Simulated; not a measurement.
According to plane-wave PAW PBE+D3(BJ), MoSe2 in the hexagonal phase (P6_3/mmc; Mo on 2c, Se on 4f) relaxes to a = 3.277 Å, c = 12.726 Å. Mo has 6 nearest neighbours from 2.53 Å (trigonal prismatic); Se has 3 nearest neighbours from 2.53 Å (trigonal pyramidal). Against the elements it lies at -0.68 eV/atom, with no fitted shifts.

It is gapped at this level: 0.73 eV (indirect). The valence maximum lies at Γ and the conduction minimum on the K–Γ line, 45 % of the way from K (6 equivalent valleys). Gap from PBE+D3(BJ) with spin–orbit coupling: 0.72 eV. The electron mass is 0.47, 0.47, 0.67 mₑ (principal values). The hole mass is 0.74, 0.74, 1.6 mₑ (principal values).

The bulk modulus is 45.5 GPa.

Measured, for comparison: gap (eV) 1.09 [bulk 2H; room temperature; as given in Carlos M. O. Bastos, Rafael Besse, Juarez L. F. Da Silva et al., Physical Review Materials (2019), arXiv:1903.08112] against 0.73 (0.72 with spin–orbit coupling); a (Å) 3.289 [room temperature; 300 K; as given in arXiv:1605.07067] against 3.277; c (Å) 12.927 [room temperature; 300 K; as given in arXiv:1605.07067] against 12.726. The calculation is for a static lattice.

The cell was relaxed with PBE+D3(BJ) under the symmetry of its start. The run is not spin-polarised. The references are the lowest solids computed at this level, not always the standard phases. Spin–orbit coupling is left out wherever it is not named.

Potentials: the earlier of the program's two PAW sets.
